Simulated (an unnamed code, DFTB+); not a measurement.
**Band gap of 4H SiC: levels of theory against measurement**

Reference value: 3.26 eV (measured, temperature not stated, no zero-point or thermal correction; as tabulated in Deguchi et al. (2016), arXiv:1512.06930).

```
level (code)                        value (eV)
-----------------------------  ---------------
DFTB cp2k-nonscc (DFTB+)            (withheld)
PBE (unnamed code)                   2.20 (indirect)
r²SCAN (unnamed code)                2.57 (indirect)
B3LYP (VWN-RPA form) (unnamed code)  3.82 (indirect)
G0W0@PBE+SOC (unnamed code)             3.25 ± 0.006
```

### Question
Fill in the missing entries.

### Answer

- DFTB cp2k-nonscc (DFTB+), value (eV): 7.46 (direct)

Differences against the reference: DFTB cp2k-nonscc +4.20 eV, PBE -1.06 eV, r²SCAN -0.69 eV, B3LYP (VWN-RPA form) +0.56 eV, G0W0@PBE+SOC -0.01 eV.

Leaving aside the tight-binding level DFTB cp2k-nonscc, of these levels G0W0@PBE+SOC (-0.01 eV) comes nearest. Farthest off: PBE (-1.06 eV). Within 1 eV: r²SCAN, B3LYP (VWN-RPA form), G0W0@PBE+SOC.

Semilocal Kohn–Sham gaps run low as a rule, and all computed values are for a static lattice, while measured ones hold electron–phonon shifts unless said otherwise.  A ± on a computed value is a rough bar: the spread of its extrapolation, a floor set from checks against published values, or a statistical error. DFTB cp2k-nonscc: the gap is read on the k mesh or supercell of the run alone and can be too large. DFTB cp2k-nonscc: this tight-binding set is not self-consistent in the charges. Values are at the measured cell. Cutoffs and k meshes differ between the levels. The unnamed code's density-functional and Hartree–Fock values are scalar-relativistic unless marked +SOC, with PAW data made under PBE.

Differences are worked out from the printed values.

The unnamed code is an electronic-structure program.
